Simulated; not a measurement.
In the unnamed program at the r²SCAN level (PAW), HfS2 in the CdI2 type structure (P-3m1) relaxes to a = 3.648 Å, c = 6.130 Å. Hf has 6 nearest neighbours from 2.55 Å (octahedral); S has 3 nearest neighbours from 2.55 Å (trigonal pyramidal). Its formation energy from the elements is -1.81 eV/atom, with no fitted shifts.

The Kohn–Sham gap is 1.55 eV (indirect). The valence maximum lies on the K–Γ line, 78 % of the way from K and the conduction minimum at L (3 equivalent valleys).

Measured, for comparison: gap (eV) 1.80 [fundamental, indirect; temperature not stated; as given in Miłosz Rybak, Tomasz Woźniak, Magdalena Birowska et al., Nanomaterials (2022), arXiv:2210.12074] against 1.55 (no spin–orbit coupling); a (Å) 3.635 [temperature not stated; as given in Torbjörn Björkman, The Journal of Chemical Physics (2014), arXiv:1406.2436] against 3.648; c (Å) 5.830 [temperature not stated; as given in Torbjörn Björkman, The Journal of Chemical Physics (2014), arXiv:1406.2436] against 6.130. The calculation is for a static lattice.

The r²SCAN relaxation kept the symmetry of its start. No spin polarisation was allowed. A crystal of weakly bound layers computed without a dispersion correction: the cell and the soft elastic constants depend strongly on that. The references are the lowest solids computed at this level, not always the standard phases. Spin–orbit coupling is left out wherever it is not named.

Potentials: the later of the program's two PAW sets.
